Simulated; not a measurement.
MgSe (rock salt, Fm-3m) is relaxed with plane-wave PAW LDA. What lattice parameters of the conventional cell result?

a = 5.392 Å.

Is it a metal or does it have a gap at this level?

A gap of 1.72 eV, indirect.

Measured, for comparison: a (Å) 5.460 [room temperature; as given in M J Lucero, T M Henderson, G E Scuseria, Journal of Physics Condensed Matter (2012), arXiv:1111.4515] against 5.392. The calculation is for a static lattice.

The LDA relaxation kept the symmetry of its start. Scalar-relativistic: spin–orbit coupling is off unless named, which matters more the heavier the elements.

Potentials: the later of the program's two PAW sets.
